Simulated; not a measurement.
# AlNH4 (triplet): one geometry, many settings at distance Al1–H4 along a hydrogen transfer = 1.783 Å

Aim: run AlNH4 (triplet) at one geometry under a spread of methods and options, and see what each costs and gives.

The runs use an electronic-structure code, Gaussian basis; the settings change from run to run.

7 further runs of the same task are left out: 6 that didn't finish, 1 set aside as unsound or not needed.

## 1. What is computed

The geometry derives from fragments relaxed apart (PBE0/def2-TZVP) and kept rigid, so it is no stationary point. A hydrogen atom is moved between rigid fragments.

6 atoms, charge 0, spin multiplicity 3.

Atoms are counted from 1 here; the program's logs count them from 0.

Bond lengths: Al1–H2 1.586 Å, Al1–H3 1.586 Å, Al1–H4 1.783 Å, H4–N5 1.187 Å, N5–H6 1.040 Å. Angles: H2–Al1–H3 120.0°, H2–Al1–H4 120.0°, H3–Al1–H4 120.0°, Al1–H4–N5 180.0°, H4–N5–H6 105.0°.

## 2. MP2 on ROHF/6-31G*

Contents of in.yaml:

```yaml
crystal:
  periodic: [false, false, false]
  atoms:
    - {symbol: Al, position_ang: [-1.000964, 0.022483, 0.000000]}
    - {symbol: H, position_ang: [-1.793888, 1.395868, 0.000000]}
    - {symbol: H, position_ang: [-1.793888, -1.350901, 0.000000]}
    - {symbol: H, position_ang: [0.782036, 0.022483, 0.000000]}
    - {symbol: N, position_ang: [1.969036, 0.022483, 0.000000]}
    - {symbol: H, position_ang: [2.238117, -0.981743, 0.000000]}
basis:
  gaussian: {orbitals: "6-31G*"}
magnetization: {spin_polarized: false, initial_magnetization: 2}
correlation: {method: mp2, electrons: all}
```

The run is started by

```
$ dft run in.yaml --threads 1 --pin off --events-out ev --progress --plain --max-ram 2393MiB
```

Log:

```text
Functional definition: HF
  name "HF"
  cite "Fock, Z. Phys. 61, 126 (1930) doi:10.1007/BF01340294"
  parent pbe
  exchange = exact_x
  correlation = 0
429 factors; integrals over basis functions are off by at most 9.5e-4 eV
mean field evaluation 1: about -8121.9648 eV, gradient 1.5e1 eV
mean field evaluation 2: about -8121.9808 eV, gradient 1.5e1 eV
mean field evaluation 4: about -8123.0034 eV, gradient 2.6e0 eV
mean field evaluation 8: about -8123.0268 eV, gradient 2.0e-1 eV
mean field evaluation 16: about -8110.7844 eV, gradient 3.9e1 eV
mean field evaluation 32: about -8120.9218 eV, gradient 1.0e1 eV
mean field -8123.02742075 eV, -298.5157517270 hartree, gradient 1.5e-6 eV, S^2 2.000000; 2 other end points of the search recorded, 0 dependent functions left out
reference -8123.02742075 eV, -298.5157517270 hartree; 13, 11 occupied and 29, 31 virtual orbitals, 429 factors
second order -5.42021304 eV of doubles, -0.17026783 eV of singles
Total energy: -8128.61790162 eV, -298.7211981096 hartree
```

Wall time 0.57 s (1 thread of Arm Neoverse V2, shared host).

## 3. HF/def2-SVP

Edit in.yaml of step 2 so:

```diff
@@ -10,4 +10,5 @@
 basis:
-  gaussian: {orbitals: "6-31G*"}
+  gaussian: {orbitals: def2-SVP}
 magnetization: {spin_polarized: false, initial_magnetization: 2}
-correlation: {method: mp2, electrons: all}
+hamiltonian: {xc: hf}
+output: {forces: true, orbitals: {seedname: orbitals}}
```

The command is unchanged.

Log (excerpt; [...] marks lines left out):

```text
Functional definition: HF
  name "HF"
  cite "Fock, Z. Phys. 61, 126 (1930) doi:10.1007/BF01340294"
  parent pbe
[...]
510 factors; integrals over basis functions are off by at most 1.4e-3 eV
[...]
mean field -8120.22864512 eV, -298.4128986194 hartree, gradient 2.0e-5 eV, S^2 2.000000; 0 other end points of the search recorded, 0 dependent functions left out
[...]
reference -8120.22864512 eV, -298.4128986194 hartree; 13, 11 occupied and 39, 41 virtual orbitals, 510 factors
Total energy: -8120.22864512 eV, -298.4128986194 hartree
Atom 0 at    -1.000964     0.022483     0.000000 Å, force    -1.585697     0.032267    -0.000000 eV/Å
Atom 1 at    -1.793888     1.395868     0.000000 Å, force    -0.042870    -0.006949    -0.000000 eV/Å
Atom 2 at    -1.793888    -1.350901     0.000000 Å, force    -0.064526    -0.021305    -0.000000 eV/Å
Atom 3 at     0.782036     0.022483     0.000000 Å, force     2.653124    -0.246331    -0.000000 eV/Å
Atom 4 at     1.969036     0.022483     0.000000 Å, force    -0.485383    -0.514011     0.000000 eV/Å
Atom 5 at     2.238117    -0.981743     0.000000 Å, force    -0.474648     0.756330    -0.000000 eV/Å
Dipole moment:    -0.099211    -0.298635    -0.000000 e Å
```

Run time: 0.39 s. Hardware: 1 thread of Arm Neoverse V2, shared host.

## 4. MP2 on UHF/def2-SVP

Edit in.yaml of step 3 so:

```diff
@@ -11,4 +11,4 @@
   gaussian: {orbitals: def2-SVP}
-magnetization: {spin_polarized: false, initial_magnetization: 2}
-hamiltonian: {xc: hf}
-output: {forces: true, orbitals: {seedname: orbitals}}
+magnetization: {spin_polarized: true, initial_magnetization: 2}
+correlation: {method: mp2, electrons: all}
+output: {forces: true}
```

The command is unchanged.

Log (excerpt; [...] marks lines left out):

```text
Functional definition: HF
  name "HF"
  cite "Fock, Z. Phys. 61, 126 (1930) doi:10.1007/BF01340294"
  parent pbe
[...]
510 factors; integrals over basis functions are off by at most 1.4e-3 eV
[...]
mean field -8120.55504124 eV, -298.4248934557 hartree, gradient 2.1e-6 eV, S^2 2.037287; 0 other end points of the search recorded, 0 dependent functions left out
reference -8120.55504124 eV, -298.4248934557 hartree; 13, 11 occupied and 39, 41 virtual orbitals, 510 factors
second order -5.91467305 eV of doubles, -0.00000000 eV of singles
[...]
Total energy: -8126.46971429 eV, -298.6422536813 hartree
Atom 0 at    -1.000964     0.022483     0.000000 Å, force    -1.376983     0.001134    -0.000000 eV/Å
Atom 1 at    -1.793888     1.395868     0.000000 Å, force    -0.018010    -0.031600     0.000000 eV/Å
Atom 2 at    -1.793888    -1.350901     0.000000 Å, force    -0.045456     0.011223    -0.000000 eV/Å
Atom 3 at     0.782036     0.022483     0.000000 Å, force     2.276262    -0.283334     0.000000 eV/Å
Atom 4 at     1.969036     0.022483     0.000000 Å, force    -0.436181     0.193373     0.000000 eV/Å
Atom 5 at     2.238117    -0.981743     0.000000 Å, force    -0.399632     0.109205    -0.000000 eV/Å
Dipole moment:    -0.081862    -0.280990     0.000000 e Å
```

Run time: 0.81 s. Hardware: 1 thread of Arm Neoverse V2, shared host.

From the report: ⟨S²⟩ of the determinant 2.037 (pure triplet: 2.00).

## 5. BCCD(T) on UHF/cc-pVDZ

Edit in.yaml of step 4 so:

```diff
@@ -10,5 +10,7 @@
 basis:
-  gaussian: {orbitals: def2-SVP}
+  gaussian: {orbitals: cc-pVDZ}
 magnetization: {spin_polarized: true, initial_magnetization: 2}
-correlation: {method: mp2, electrons: all}
+hamiltonian: {pseudopotentials: {relativity: none}}
+correlation: {method: bccd_t, electrons: outside_noble_gas}
+accuracy: high
 output: {forces: true}
```

The command is unchanged.

Log (excerpt; [...] marks lines left out):

```text
Functional definition: HF
  name "HF"
  cite "Fock, Z. Phys. 61, 126 (1930) doi:10.1007/BF01340294"
  parent pbe
[...]
1117 factors; integrals over basis functions are off by at most 3.6e-9 eV
[...]
mean field -8124.05284288 eV, -298.5534352951 hartree, gradient 5.1e-8 eV, S^2 2.037807; 4 other end points of the search recorded, 0 dependent functions left out
determinant -8124.05284288 eV, -298.5534352951 hartree, with singles and doubles -8130.83023070 eV, -298.8024997036 hartree
determinant -8122.27516547 eV, -298.4881068553 hartree, with singles and doubles -8129.30470078 eV, -298.7464375131 hartree
determinant -8121.46454971 eV, -298.4583172754 hartree, with singles and doubles -8128.31576803 eV, -298.7100949048 hartree
[...]
second order -5.66115013 eV of doubles, -0.00000000 eV of singles
cycle   1  -6.76946918 eV  change    7.9e-3 eV  update   4.2e-3
[...]
cycle  22  -6.76940172 eV  change  -2.5e-10 eV  update  3.9e-10
perturbative correction -0.14730850 eV, -0.0054134874 hartree
[...]
Total energy: -8130.96955310 eV, -298.8076197074 hartree
Atom 0 at    -1.000964     0.022483     0.000000 Å, force    -1.178358    -0.031466     0.000000 eV/Å
Atom 1 at    -1.793888     1.395868     0.000000 Å, force    -0.143481     0.156295    -0.000000 eV/Å
Atom 2 at    -1.793888    -1.350901     0.000000 Å, force    -0.168460    -0.170705    -0.000000 eV/Å
Atom 3 at     0.782036     0.022483     0.000000 Å, force     1.765250    -0.269378    -0.000000 eV/Å
Atom 4 at     1.969036     0.022483     0.000000 Å, force     0.050467     0.710413     0.000000 eV/Å
Atom 5 at     2.238117    -0.981743     0.000000 Å, force    -0.325418    -0.395159     0.000000 eV/Å
Dipole moment:    -0.021783    -0.260916     0.000000 e Å
```

Run time: 24 s. Hardware: 1 thread of Arm Neoverse V2, shared host; peak memory 0.46 GiB.

From the report: ⟨S²⟩ of the determinant 2.038 (pure triplet: 2.00); correlation -6.9167 eV; largest double amplitude 0.03.

## 6. The runs in one table

| level | correlated | functions | energy (eV) | time |
| --- | --- | --- | --- | --- |
| MP2 on ROHF/6-31G* | all | 42 | -8128.6179 | 0.57 s |
| HF/def2-SVP |  | 52 | -8120.2286 | 0.39 s |
| MP2 on UHF/def2-SVP | all | 52 | -8126.4697 | 0.81 s |
| BCCD(T) on UHF/cc-pVDZ | outside noble gas | 52 | -8130.9696 | 24 s |

## 7. What came out

```
quantity                         value
    runs                             4
quickest           HF/def2-SVP, 0.39 s
 slowest  BCCD(T) on UHF/cc-pVDZ, 24 s
```

Total energies in different bases, with other cores or another treatment of relativity can't be set against each other. BCCD(T) on UHF/cc-pVDZ took 60 times as long as HF/def2-SVP; the jobs differ in more than the method.
